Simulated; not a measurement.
Results of r²SCAN (PAW) for rock-salt BaO.

Numerical settings: plane-wave cutoff 600 eV, 8×8×8 k mesh, finite displacements, scalar-relativistic PAW data made under PBE.

Cell (relaxed at this level):

```yaml
crystal:
  lattice:
    - [0.00000, 2.77200, 2.77200]
    - [2.77200, 0.00000, 2.77200]
    - [2.77200, 2.77200, 0.00000]
  atoms:
    - { symbol: Ba, position: [0.00000, 0.00000, 0.00000] }
    - { symbol: O, position: [0.50000, 0.50000, 0.50000] }
```

### Question
Give the computed Born effective charge (magnitude), LO(Γ) frequency and high-frequency dielectric constant.

### Answer

- Born effective charge (magnitude) = 2.71 e
- LO(Γ) frequency = 404 cm⁻¹
- high-frequency dielectric constant = 3.88

Measured, for comparison: Born effective charge (magnitude) 2.69 e (temperature not stated, not corrected to a static lattice, magnitude, our sources range from 2.69 to 2.97; as tabulated in Posternak et al. (1997), arXiv:cond-mat/9702086); zone-centre LO phonon frequency 440 cm⁻¹ (temperature not stated, not corrected to a static lattice; as tabulated in Roshan et al. (2021), arXiv:2110.13857); high-frequency dielectric constant 3.61 (temperature not stated, not corrected to a static lattice; as tabulated in Pishtshev (2010), arXiv:1006.0353). Computed (rounded) less measured: Born effective charge (magnitude) +0.7 % (inside the range of the sources held), zone-centre LO phonon frequency -8 %, high-frequency dielectric constant +7 %.

Spin–orbit coupling is not included.
